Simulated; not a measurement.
# Li²⁺ in 1s1: an all-electron calculation

Wanted: eigenvalues, radial structure and energy terms of the lithium ion Li2+.

The numbers are computed with a radial shooting solver on a logarithmic mesh, Libxc functionals (scalar-relativistic Kohn-Sham, SOGGA, spin-polarised, spherical densities, finite nucleus; open shells are filled with parallel spins first), except any that are marked as measured or tabulated.

### 1 Starting point

| Property | Result |
| --- | --- |
| element | lithium (Z = 3) |
| charge | +2 |
| electrons | 1 |
| configuration | 1s1 |
| nuclear rms radius | 2.444 fm |

Outer shells as boxes (Hund's rule):

Li²⁺
```
1s [↑ ]
```

In the logs a row gives level, spin channel, occupation and eigenvalue; Etot, Ekin, Encl (electron-nucleus), Eh (Hartree) and Exc are energies, all in hartree; err is the last residual, it the number of iterations.

### 2 Self-consistent calculation

The run's settings:

```text
Z 3
configuration 1s1
relativity scalar-relativistic
functional sogga,pbe
spin polarised
nucleus finite rms 2.444 fm
c 137.035999084
```

The log of the run:

```text
1s      1   1.0000          -3.77519663
Etot -4.446041918422827
Ekin 4.440959722604179
Encl -8.940724442415046
Eh 0.9275866814228264
Exc -0.8738638800347852
err 2.3009471466810608e-10
it 16
```

### 3 Radial structure

From the orbitals of this run (lengths in bohr):

```csv
level,occupation,energy (eV),<r>,outermost maximum (interpolated),90 % within,nodes
1s up,1,-102.73,0.5067,0.333,0.903,0
```

The radial density on a logarithmic grid:

```csv
r (bohr),4πr²ρ (e/bohr)
0.0195,0.03661
0.0245,0.05562
0.0308,0.08511
0.0386,0.1271
0.0486,0.1902
0.0609,0.2765
0.0768,0.3994
0.0960,0.5563
0.120,0.7525
0.152,0.9899
0.190,1.231
0.239,1.453
0.299,1.585
0.377,1.577
0.472,1.402
0.590,1.084
0.744,0.6917
0.931,0.3607
1.17,0.1392
1.47,0.03965
1.85,0.006922
```

Radial Coulomb (F) and exchange (G) integrals, eV:

```csv
integral,shells,value
F0,"1s, 1s",50.482
```

X-ray form factor f at sin θ/λ (1/Å): 0.05: 0.99, 0.15: 0.95, 0.25: 0.86, 0.4: 0.69, 0.6: 0.47, 1: 0.20, 1.5: 0.07.

### 4 Results

| quantity | value |
| --- | --- |
| total energy | -4.44604 hartree |
| exchange-correlation share of it | 19.65 % |
| −T/E | 0.9989 |
| highest occupied level | 1s up, -102.73 eV |
| most extended occupied level | 1s up, <r> = 0.507 bohr |
| radius at density 0.001 e/bohr³ | 1.54 bohr |
| maxima of the radial density | 1 |
| ionisation energy, NIST | 122.45 (theory) eV |

**Reading.** 1 principal shells are occupied and 1 maxima appear in the radial density. The top level binds by 102.73 eV, 84 % of the NIST ionisation energy of 122.45 eV; the potential of a semilocal functional falls off too fast, so its top eigenvalue is too shallow. 

The run behind this took 0.06 s on one thread (processor not recorded).
